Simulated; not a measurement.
SnTe (rock salt, Fm-3m), plane-wave PAW r²SCAN, all energies at zero smearing, with the estimated change up to a 700 eV cutoff added, with one set of potentials and settings (totals compare only within such a set). Cell of 2 atoms (1 Sn, 1 Te): -13034.131 eV.

```csv
element,reference phase,E (eV/atom)
Sn,"Fd-3m, 2 atoms in the cell",-6038.7047
Te,"P3_121, 3 atoms in the cell",-6994.9041
```

Formation energy per atom, worked out: (-13034.131 − 1×(-6038.7047) − 1×(-6994.9041))/2 = -0.261 eV/atom (-25 kJ per mol of atoms), at 0 K, without zero-point energy or fitted corrections.

Measured, for comparison: ΔH_f (eV/atom) -0.31 [room temperature; 298 K; as given in Amanda Wang, Ryan Kingsbury, Matthew McDermott et al., Scientific Reports (2021), doi:10.1038/s41598-021-94550-5] against -0.26. The calculation is for a static lattice.

Symmetry was held in the r²SCAN relaxation. At this level the phase is dynamically unstable (imaginary phonons). The references are the lowest solids computed at this level, not always the standard phases. Scalar-relativistic: spin–orbit coupling is off unless named, which matters more the heavier the elements.

Potentials: the earlier of the program's two PAW sets. The files were generated under PBE; for other functionals the program regenerates the frozen cores, and for LDA and PBEsol the local potential too.
